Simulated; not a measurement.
**Rock-salt LiI: how far can PBE be trusted?**

Programs: an electronic-structure code.

```csv
property,PBE,LDA,HSE06,reference,PBE less reference
lattice constant a (Å),6.020,5.805,5.985,–,–
bulk modulus B0 (GPa),19.8,25.7,20.6,24,not scored
cohesive energy (eV/atom),2.66,3.09,2.69,2.82,not scored
"band gap (eV), at the measured cell, all with SOC",3.92 (direct),3.68,4.91,6.4* (6.10–6.40),-2.48 eV
enthalpy of formation (eV/atom),-1.202,-1.246,-1.330,-1.400*,+0.198 eV/atom
```

PBE is well off the measurement for the band gap (-2.48 eV); formation enthalpy (+0.198 eV/atom, at least halved by HSE06). Where no measured value is used, PBE differs from HSE06 by +0.58 % in the lattice constant a.

A star marks values at room or unstated temperature without corrections; heat and zero-point motion as a rule enlarge cells and lower moduli and gaps.

Low-temperature values still hold zero-point motion unless their source removed it.

Called well off beyond 1.12 eV for the band gap, 0.150 eV/atom for the formation enthalpy (bounds picked here from the quality of each reference).

Not scored: cohesive energy (sources at odds); bulk modulus (the tabulated low-temperature value lies further above room-temperature measurements than cooling is likely to explain).

Brackets give the range of the sources taken for a reference, where it is wide.

Free atoms are spin-polarised, in the lowest state found; at levels without +SOC their spin–orbit coupling is left out.

Spin–orbit coupling is included in the band gaps only; the other rows for rock-salt LiI leave it out, and its size there isn't shown.

Differences are worked out from the printed values.

The references are measured values: bulk modulus low temperature, cohesive energy corrected to a static lattice, band gap temperature unstated, formation enthalpy room temperature, unchecked.

Unless a row names a cell, each level is at its own relaxed cell.

Density-functional gaps are differences of (generalised) Kohn–Sham levels.

Caveats: an element that serves as reference has a cell well above its measured volume (PBE). The program's density-functional and Hartree–Fock values are scalar-relativistic unless marked +SOC, with PAW data made under PBE.

References as tabulated in Doll and Stoll (1998), arXiv:cond-mat/9801031; Aguado et al. (1998), arXiv:cond-mat/9809176; Wang et al. (2021), doi:10.1038/s41598-021-94550-5.
